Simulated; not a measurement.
A calculation on chalcopyrite ZnSiP₂ returned lattice constant a 5.377 Å, lattice parameter c 10.468 Å, equilibrium volume per atom 18.92 Å³/atom, bulk modulus 93.6 GPa, cohesive energy 3.63 eV/atom, band gap 1.56 eV.

For reference: lattice constant a 5.399 Å (measured, 293 K, not corrected to a static lattice; as tabulated in Martinez et al. (2015), arXiv:1506.05371); lattice parameter c 10.450 Å (measured, 293 K, not corrected to a static lattice; as tabulated in Martinez et al. (2015), arXiv:1506.05371); band gap 2.1 eV (measured, temperature not stated, not corrected to a static lattice, single crystal, optical, our sources range from 2.07 to 2.30; as tabulated in Martinez et al. (2015), arXiv:1506.05371).

Problem. Which level of theory produced these numbers?
(A) PBE
(B) r²SCAN
(C) RPBE
(D) revPBE

Solution. B, r²SCAN

The others give: RPBE 5.468 Å, 10.613 Å, 19.83 Å³/atom, 78.1 GPa, 3.13 eV/atom, 1.49 eV; revPBE 5.454 Å, 10.593 Å, 19.70 Å³/atom, 79.7 GPa, 3.18 eV/atom, 1.45 eV; PBE 5.418 Å, 10.540 Å, 19.34 Å³/atom, 84.3 GPa, 3.49 eV/atom, 1.36 eV.

Unless a cell is named, each level is at its own relaxed cell (PBE 19.34, r²SCAN 18.92, revPBE 19.70, RPBE 19.83 Å³/atom).

Density-functional gaps are differences of (generalised) Kohn–Sham levels.

The program's density-functional and Hartree–Fock values are scalar-relativistic unless marked +SOC, with PAW data made under PBE.
